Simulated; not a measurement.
System: chalcopyrite CdGeAs2. Method: PBEsol-D3(BJ) (PAW).

Settings: plane-wave cutoff 520 eV, 8×8×8 k mesh, Fermi–Dirac smearing 0.01 eV, scalar-relativistic PAW data made under PBE.

Cell (relaxed at this level):

```cif
data_As8Cd4Ge4
_chemical_formula_sum 'Cd4 Ge4 As8'
_space_group_name_H-M_alt 'I-42d'
_space_group_IT_number 122
_space_group_name_Hall 'I -4 2bw'
_cell_length_a 5.88464
_cell_length_b 5.88464
_cell_length_c 11.17113
_cell_angle_alpha 90.000
_cell_angle_beta 90.000
_cell_angle_gamma 90.000
loop_
_atom_site_label
_atom_site_type_symbol
_atom_site_symmetry_multiplicity
_atom_site_Wyckoff_symbol
_atom_site_fract_x
_atom_site_fract_y
_atom_site_fract_z
_atom_site_occupancy
Cd1 Cd 4 a 0.00000 0.00000 0.00000 1
Ge1 Ge 4 b 0.00000 0.00000 0.50000 1
As1 As 8 d 0.27493 0.25000 0.12500 1
```
(The calculation used a cell of 8 atoms; values per cell refer to that cell.)

Question: Estimate the bulk modulus, band gap, smallest direct gap on the k points sampled and pressure derivative B′ of the bulk modulus that the calculation returns.

Answer: 
bulk modulus: 65.9 GPa
band gap: 0.11 eV
smallest direct gap on the k points sampled: 0.15 eV
pressure derivative B′ of the bulk modulus: 4.4

Measured, for comparison: band gap 0.57 eV (temperature not stated, no zero-point or thermal correction, direct; as tabulated in Rashkeev et al. (1999), arXiv:cond-mat/9809378); bulk modulus 69.9 GPa (temperature not stated, no zero-point or thermal correction; as tabulated in Toher et al. (2017), arXiv:1611.05714). Computed (rounded) less measured: bulk modulus -6 %.

Note: the bulk modulus comes from volumes at which shape and atoms were relaxed.

Spin–orbit coupling is not included.

The computed numbers hold no vibrational or temperature effects.

Cost on a shared machine: around 40 core-minutes (rough).
